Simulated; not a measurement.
# How well does each level of theory give the band gap of PtS (P4₂/mmc, No. 131)?

Reference value: 0.8 eV (measured, room temperature, not corrected to a static lattice; as tabulated in Setten et al. (2017), arXiv:1709.07349).

```json
[
 {"level (code)": "PBEsol+SOC", "value (eV)": "0.41 (direct)"},
 {"level (code)": "r²SCAN+SOC", "value (eV)": "0.74"},
 {"level (code)": "HSE06+SOC", "value (eV)": "[?]"}
]
```

Question: Some entries are withheld; supply them.

Answer: 
- HSE06+SOC, value (eV): 1.47 (indirect)

Differences against the reference: PBEsol+SOC -0.39 eV, r²SCAN+SOC -0.06 eV, HSE06+SOC +0.67 eV.

Of the ranked levels r²SCAN+SOC (-0.06 eV) comes nearest. Once the reference is moved by up to 0.15 eV (a margin picked here for doubts on the reference and the settings, and for temperature and zero-point motion) and values within 0.03 eV count as equal, the farthest can be HSE06+SOC (+0.67 eV) or PBEsol+SOC (-0.39 eV).

Semilocal Kohn–Sham gaps run low as a rule, and all computed gaps are for a static lattice, while measured ones hold electron–phonon shifts unless said otherwise.  Values are at the measured cell. Cutoffs and k meshes differ between the levels. The program's density-functional and Hartree–Fock values are scalar-relativistic unless marked +SOC, with PAW data made under PBE.

Differences are worked out from the printed values.
